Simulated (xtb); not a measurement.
xtb input (GFN2-xTB):

```bash
xtb mol.xyz --gfn 2 --ohess tight --chrg 1 --uhf 1
```
mol.xyz:
```
3

O      0.34214478     0.47869423     0.02804611
H     -0.63675329     0.73595414     0.02029580
Cl     0.32512171    -1.17677349    -0.03096418
```

Output:

```
-----------------------------------------------------------
     |                   =====================                   |
     |                           x T B                           |
     |                   =====================                   |
     |                         S. Grimme                         |
     |          Mulliken Center for Theoretical Chemistry        |
     |                    University of Bonn                     |
      -----------------------------------------------------------

   xtb is free software: you can redistribute it and/or modify it under
   the terms of the GNU Lesser General Public License as published by
   the Free Software Foundation, either version 3 of the License, or
   (at your option) any later version.

   xtb is distributed in the hope that it will be useful,
   but WITHOUT ANY WARRANTY; without even the implied warranty of
   MERCHANTABILITY or FITNESS FOR A PARTICULAR PURPOSE.  See the
   GNU Lesser General Public License for more details.

   Cite this work as:
   * C. Bannwarth, E. Caldeweyher, S. Ehlert, A. Hansen, P. Pracht,
     J. Seibert, S. Spicher, S. Grimme, WIREs Comput. Mol. Sci., 2020, 11,
     e01493. DOI: 10.1002/wcms.1493

   for GFN2-xTB:
   * C. Bannwarth, S. Ehlert and S. Grimme., J. Chem. Theory Comput., 2019,
     15, 1652-1671. DOI: 10.1021/acs.jctc.8b01176
   for GFN1-xTB:
   * S. Grimme, C. Bannwarth, P. Shushkov, J. Chem. Theory Comput., 2017,
     13, 1989-2009. DOI: 10.1021/acs.jctc.7b00118
   for GFN0-xTB:
   * P. Pracht, E. Caldeweyher, S. Ehlert, S. Grimme, ChemRxiv, 2019, preprint.
     DOI: 10.26434/chemrxiv.8326202.v1
   for GFN-FF:
   * S. Spicher and S. Grimme, Angew. Chem. Int. Ed., 2020, 59, 15665-15673.
     DOI: 10.1002/anie.202004239

   for ALPB and GBSA implicit solvation:
   * S. Ehlert, M. Stahn, S. Spicher, S. Grimme, J. Chem. Theory Comput.,
     2021, 17, 4250-4261. DOI: 10.1021/acs.jctc.1c00471

   for ddCOSMO and CPCM-X implicit solvation:
   * M. Stahn, S. Ehlert, S. Grimme, J. Phys. Chem. A,
     2023, XX, XXXX-XXXX. DOI: 10.1021/acs.jpca.3c04382

   for DFT-D4:
   * E. Caldeweyher, C. Bannwarth and S. Grimme, J. Chem. Phys., 2017,
     147, 034112. DOI: 10.1063/1.4993215
   * E. Caldeweyher, S. Ehlert, A. Hansen, H. Neugebauer, S. Spicher,
     C. Bannwarth and S. Grimme, J. Chem. Phys., 2019, 150, 154122.
     DOI: 10.1063/1.5090222
   * E. Caldeweyher, J.-M. Mewes, S. Ehlert and S. Grimme, Phys. Chem. Chem. Phys.
     2020, 22, 8499-8512. DOI: 10.1039/D0CP00502A

   for sTDA-xTB:
   * S. Grimme and C. Bannwarth, J. Chem. Phys., 2016, 145, 054103.
     DOI: 10.1063/1.4959605

   in the mass-spec context:
   * V. Asgeirsson, C. Bauer and S. Grimme, Chem. Sci., 2017, 8, 4879.
[...]
 q only:       -0.159      -0.658      -0.016
   full:       -0.179      -1.180      -0.035       3.035
molecular quadrupole (traceless):
                xx          xy          yy          xz          yz          zz
 q only:       -1.077      -2.673       3.530      -0.073       0.157      -2.453
  q+dip:       -1.263      -4.142       4.399      -0.117       0.179      -3.136
   full:       -2.167      -4.134       4.974      -0.138       0.188      -2.807

           -------------------------------------------------
          |                Geometry Summary                 |
           -------------------------------------------------

      molecular mass/u    :       52.4602832
   center of mass at/Å    :        0.3256924      -0.6571047      -0.0125224
  moments of inertia/u·Å² :        0.7224070E+00   0.3027621E+02   0.3099861E+02
rotational constants/cm⁻¹ :        0.2333537E+02   0.5567948E+00   0.5438189E+00

 * 2 selected distances

     #   Z          #   Z                                           value/Å
     1   8 O        2   1 H                                       0.9982282 (min)
     1   8 O        3  17 Cl                                      1.5895290 (max)

 * 2 distinct bonds (by element types)

   Z      Z             #   av. dist./Å        max./Å        min./Å
   1 H    8 O           1     0.9982282     0.9982282     0.9982282
   8 O   17 Cl          1     1.5895290     1.5895290     1.5895290

           -------------------------------------------------
          |               Frequency Printout                |
           -------------------------------------------------
 projected vibrational frequencies (cm⁻¹)
eigval :       -0.00    -0.00     0.00     0.00     0.00     0.00
eigval :      834.40  1075.78  3036.77
 reduced masses (amu)
   1: 34.12   2: 16.00   3: 24.68   4:  4.72   5: 15.83   6: 35.45   7: 21.88   8:  2.82
   9:  1.88
 IR intensities (km·mol⁻¹)
   1: 14.65   2:  4.89   3: 45.11   4:197.42   5: 16.05   6: 16.45   7: 58.00   8:184.53
   9:279.40
 Raman intensities (Ä⁴*amu⁻¹)
   1:  0.00   2:  0.00   3:  0.00   4:  0.00   5:  0.00   6:  0.00   7:  0.00   8:  0.00
   9:  0.00
 output can be read by thermo (or use thermo option).
 writing <g98.out> molden fake output.
 recommended (thermochemical) frequency scaling factor: 1.0
           -------------------------------------------------
          |             Thermodynamic Functions             |
           -------------------------------------------------

cs  symmetry found (for desy threshold:  0.10E+00) used in thermo

          ...................................................
          :                      SETUP                      :
          :.................................................:
          :  # frequencies                           3      :
          :  # imaginary freq.                       0      :
          :  linear?                             false      :
          :  only rotor calc.                    false      :
          :  symmetry                               cs      :
          :  rotational number                       1      :
          :  scaling factor                  1.0000000      :
          :  rotor cutoff                   50.0000000 cm⁻¹ :
          :  imag. cutoff                  -20.0000000 cm⁻¹ :
          :.................................................:

    mode    ω/cm⁻¹     T·S(HO)/kcal·mol⁻¹    T·S(FR)/kcal·mol⁻¹   T·S(vib)
   ------------------------------------------------------------------------
   ------------------------------------------------------------------------

   temp. (K)  partition function   enthalpy   heat capacity  entropy
                                   cal/mol     cal/K/mol   cal/K/mol   J/K/mol
 298.15  VIB   1.02                   60.539      0.897      0.250
         ROT  0.199E+04              888.752      2.981     18.075
         INT  0.204E+04              949.292      3.878     18.325
Note: The following floating-point exceptions are signalling: IEEE_UNDERFLOW_FLAG IEEE_DENORMAL
normal termination of xtb
         TR   0.368E+27             1481.254      4.968     37.778
         TOT                        2430.5457     8.8463    56.1028   234.7342

       T/K    H(0)-H(T)+PV         H(T)/Eh          T*S/Eh         G(T)/Eh
   ------------------------------------------------------------------------
    298.15    0.387332E-02    0.151433E-01    0.266563E-01   -0.115130E-01
   ------------------------------------------------------------------------

         :::::::::::::::::::::::::::::::::::::::::::::::::::::
         ::                  THERMODYNAMIC                  ::
         :::::::::::::::::::::::::::::::::::::::::::::::::::::
         :: total free energy          -8.488634304803 Eh   ::
         ::.................................................::
         :: total energy               -8.477121336864 Eh   ::
         :: zero point energy           0.011269967505 Eh   ::
         :: G(RRHO) w/o ZPVE           -0.022782935444 Eh   ::
         :: G(RRHO) contrib.           -0.011512967939 Eh   ::
         :::::::::::::::::::::::::::::::::::::::::::::::::::::

optimized geometry written to: xtbopt.xyz

           -------------------------------------------------
          | TOTAL ENERGY               -8.477121336864 Eh   |
          | TOTAL ENTHALPY             -8.461978048234 Eh   |
          | TOTAL FREE ENERGY          -8.488634304803 Eh   |
          | GRADIENT NORM               0.000093972390 Eh/α |
          | HOMO-LUMO GAP               5.645620447879 eV   |
           -------------------------------------------------

------------------------------------------------------------------------
------------------------------------------------------------------------
 total:
 SCF:
 ANC optimizer:
 analytical hessian:
```
